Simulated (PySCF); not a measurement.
# NS (Mononitrogen monosulfide): UTPSS/cc-pVTZ

What is the vertical doublet–quartet gap of NS (Mononitrogen monosulfide) at UTPSS/cc-pVTZ? Input form: a Python script.

The results are computed with PySCF 2.14.0.

4 further runs of the same task are left out: 4 set aside as unsound or not needed.

**The experiment to reproduce.**

From NIST CCCBDB, for the gas: dipole moment 1.81 D.

How close the calculation comes is told below.

## 1. The system as given

NS has 2 atoms, charge 0, and is taken as a doublet. As SMILES, `[N]=S`. Geometry: relaxed at PBE0-D4/def2-TZVP.

Bond lengths: N1–S2 1.486 Å.

## 2. The energy at UTPSS/cc-pVTZ

The input, job.py:

```python
# Mononitrogen monosulfide
from pyscf import gto, dft

molecule = gto.M(
    atom=[
    ('N', (-0.000000, -0.000000, -0.011220)),
    ('S', (0.000000, 0.000000, 1.474400)),
],
    basis='cc-pvtz',
    verbose=3,
    max_memory=1860,
    spin=1,
)

calc0 = dft.UKS(molecule, xc='tpss')
calc0.conv_tol = 1e-10
calc0.grids.level = 5
calc0.kernel()
if not calc0.converged:
    calc0 = calc0.newton().run(calc0.mo_coeff, calc0.mo_occ)

e_tot = calc0.e_tot
print('Final energy', e_tot)
```

On the command line:

```
$ OMP_NUM_THREADS=1 python job.py
```

Output:

```text
WARN: HOMO -0.164020389064974 >= LUMO -0.164020389064976

converged SCF energy = -452.93553833991  <S^2> = 0.75521778  2S+1 = 2.005211
Final energy -452.9355383399104
```

Wall time 17 s (1 thread of Arm Neoverse V1, shared host); peak memory 0.35 GiB.

## 3. The quartet, same level

The input, run.py:

```python
from pyscf import gto, dft

mol = gto.M(
    atom=[
    ('N', (-0.000000, -0.000000, -0.011220)),
    ('S', (0.000000, 0.000000, 1.474400)),
],
    verbose=4,
    basis='cc-pvtz',
    spin=3,
    charge=0,
    max_memory=1860,
)

ks = dft.UKS(mol, xc='tpss')
ks.conv_tol = 1e-10
ks.grids.level = 5
ks.kernel()
if not ks.converged:
    ks = ks.newton().run(ks.mo_coeff, ks.mo_occ)

e_final = ks.e_tot
print('E(%s) = %.9f' % ('TPSS', e_final))
```

On the command line:

```
$ OMP_NUM_THREADS=1 python run.py
```

Output:

```text
PySCF version 2.14.0

[INPUT] num. atoms = 2
[INPUT] num. electrons = 23
[INPUT] charge = 0
[INPUT] spin (= nelec alpha-beta = 2S) = 3
[INPUT] symmetry False subgroup None
[INPUT] Mole.unit = angstrom
[INPUT] Symbol           X                Y                Z      unit          X                Y                Z       unit  Magmom
[INPUT]  1 N      0.000000000000   0.000000000000  -0.011220000000 AA    0.000000000000   0.000000000000  -0.021202727118 Bohr   0.0
[INPUT]  2 S      0.000000000000   0.000000000000   1.474400000000 AA    0.000000000000   0.000000000000   2.786212198059 Bohr   0.0

nuclear repulsion = 39.8943522724788
number of shells = 18
number of NR pGTOs = 101
number of NR cGTOs = 64
basis = cc-pvtz
ecp = {}

******** <class 'pyscf.dft.uks.UKS'> ********
method = UKS
initial guess = minao
damping factor = 0
level_shift factor = 0
DIIS = <class 'pyscf.scf.diis.CDIIS'>
diis_start_cycle = 1
diis_space = 8
diis_damp = 0
SCF conv_tol = 1e-10
SCF conv_tol_grad = None
SCF max_cycles = 50
direct_scf = True
direct_scf_tol = 1e-13
number electrons alpha = 13  beta = 10
XC library pyscf.dft.libxc version 7.0.0
    S. Lehtola, C. Steigemann, M. J.T. Oliveira, and M. A.L. Marques.,  SoftwareX 7, 1–5 (2018)
XC functionals = tpss
    J. Tao, J. P. Perdew, V. N. Staroverov, and G. E. Scuseria.,  Phys. Rev. Lett. 91, 146401 (2003)
    J. Tao, J. P. Perdew, V. N. Staroverov, and G. E. Scuseria.,  Phys. Rev. Lett. 91, 146401 (2003)
radial grids:
    Treutler-Ahlrichs [JCP 102, 346 (1995); DOI:10.1063/1.469408] (M4) radial grids

becke partition: Becke, JCP 88, 2547 (1988); DOI:10.1063/1.454033
pruning grids: <function nwchem_prune>
grids dens level: 5
symmetrized grids: False
atomic radii adjust function: <function treutler_atomic_radii_adjust>
small_rho_cutoff = 0
Set gradient conv threshold to 1e-05
tot grids = 85168
init E= -453.116803447341
[... the frontier-level lines of each cycle are left out ...]


cycle= 1 E= -452.787003697744  delta_E= 0.33  |g|= 0.143  |ddm|= 1.15


cycle= 2 E= -452.739246841615  delta_E= 0.0478  |g|= 0.34  |ddm|= 0.295


cycle= 3 E= -452.800300607548  delta_E= -0.0611  |g|= 0.0483  |ddm|= 0.208


cycle= 4 E= -452.801459486529  delta_E= -0.00116  |g|= 0.0202  |ddm|= 0.0378


cycle= 5 E= -452.801639226528  delta_E= -0.00018  |g|= 0.00567  |ddm|= 0.0137


cycle= 6 E= -452.801655869626  delta_E= -1.66e-05  |g|= 0.0015  |ddm|= 0.00417


cycle= 7 E= -452.801657058255  delta_E= -1.19e-06  |g|= 0.000243  |ddm|= 0.00152


cycle= 8 E= -452.801657094623  delta_E= -3.64e-08  |g|= 0.000153  |ddm|= 0.000304


cycle= 9 E= -452.80165710934  delta_E= -1.47e-08  |g|= 1.59e-05  |ddm|= 0.000129


cycle= 10 E= -452.801657109545  delta_E= -2.05e-10  |g|= 2.48e-06  |ddm|= 1.96e-05


cycle= 11 E= -452.801657109551  delta_E= -6.14e-12  |g|= 3.06e-07  |ddm|= 3.91e-06


Extra cycle  E= -452.801657109551  delta_E= 2.27e-13  |g|= 3.23e-07  |ddm|= 3.9e-07
converged SCF energy = -452.801657109551  <S^2> = 3.7613043  2S+1 = 4.0056482
E(TPSS) = -452.801657110
```

Wall time 17 s (1 thread of Arm Neoverse V1, shared host); peak memory 0.34 GiB.

## 4. What came out

Level: UTPSS/cc-pVTZ.

| quantity | value |
| --- | --- |
| doublet: total energy | -452.93554 Eh |
| doublet: dipole moment | 1.72 D |
| doublet: HOMO energy (highest over α and β) | -4.93 eV |
| doublet: LUMO energy (lowest over α and β) | -4.45 eV |
| doublet: ⟨S²⟩ | 0.755 |
| quartet: total energy | -452.80166 Eh |
| quartet: dipole moment | 0.33 D |
| quartet: HOMO energy (highest over α and β) | -5.30 eV |
| quartet: ⟨S²⟩ | 3.761 |
| vertical energy of the quartet above the doublet | 3.643 eV |

In words: At this shape the quartet lies 3.64 eV (84 kcal/mol) above the doublet. Experiment gives 1.81 D for the dipole moment (NIST CCCBDB), so the computed value is 0.09 D (5 %) too low.
